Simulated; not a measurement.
With r²SCAN (plane waves, PAW), TiAl in the L1₀ structure (P4/mmm, two-atom cell) relaxes to a = 2.810 Å, c = 4.067 Å. Ti has 12 nearest neighbours from 2.81 Å (cuboctahedral); Al has 12 nearest neighbours from 2.81 Å (cuboctahedral). Its formation energy from the elements is -444 meV/atom, with no fitted shifts.

Electronic character: metallic (no gap).

The bulk modulus is 1210 kbar. The relaxed-ion elastic constants in GPa are C11 = 213, C12 = 62.8, C13 = 88.5, C33 = 185, C44 = 124, C66 = 47.5. The elastic constants imply a Debye temperature near 584 K. The highest mode at Γ lies at 314 cm^-1. Bader charges are Ti +0.77, Al -0.77 e.

Measured, for comparison: c (Å) 4.077 [temperature not stated; as given in Rajendra R. Zope, Y. Mishin, Physical review. B, Condensed matter (2003), arXiv:cond-mat/0306298] against 4.067; ΔH_f (eV/atom) -0.38 [temperature not stated; as given in Rajendra R. Zope, Y. Mishin, Physical review. B, Condensed matter (2003), arXiv:cond-mat/0306298] against -0.44. The calculation is for a static lattice.

The cell was relaxed with r²SCAN under the symmetry of its start; of distortions, only those at the zone centre were tested. No spin polarisation was allowed. As this level gives no gap, shear constants depend on the k-mesh and smearing (Fermi–Dirac, 0.1 eV here). As this level gives no gap, phonon frequencies hold no LO–TO term and depend on the k-mesh and smearing (Fermi–Dirac, 0.1 eV here). Axis ratios of metals converge slowly with the k-mesh, so a and c are less sure than the volume. The references are the lowest solids computed at this level: fcc Al and, for Ti, the ω phase (P6/mmm) rather than the standard hcp metal to which measured formation enthalpies refer.

Potentials: the earlier of the program's two PAW sets. The files were generated under PBE; for other functionals the program regenerates the frozen cores, and for LDA and PBEsol the local potential too.
